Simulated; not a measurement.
In the unnamed program at the PBE level (PAW), Si$_{2}$W in the MoSi2 or CaC2 type structure (I4/mmm) relaxes to a = 3.229 Å, c = 7.867 Å. Against the elements it lies at -0.34 eV/atom, with no fitted shifts.

Electronic character: metallic (no gap).

Measured, for comparison: a (Å) 3.214 [temperature not stated; as given in Orest Pavlosiuk, Przemysław Wojciech Swatek, Jian-Ping Wang et al., Physical review. B. (2022), arXiv:2202.05362] against 3.229; c (Å) 7.831 [temperature not stated; as given in Orest Pavlosiuk, Przemysław Wojciech Swatek, Jian-Ping Wang et al., Physical review. B. (2022), arXiv:2202.05362] against 7.867; ΔH_f (eV/atom) -0.28 [room temperature; 298 K; as given in Amanda Wang, Ryan Kingsbury, Matthew McDermott et al., Scientific Reports (2021), doi:10.1038/s41598-021-94550-5] against -0.34. The calculation is for a static lattice.

The cell was relaxed with PBE under the symmetry of its start. No spin polarisation was allowed. The references are the lowest solids computed at this level, not always the standard phases. Scalar-relativistic: spin–orbit coupling is off unless named, which matters more the heavier the elements.

Potentials: the later of the program's two PAW sets.
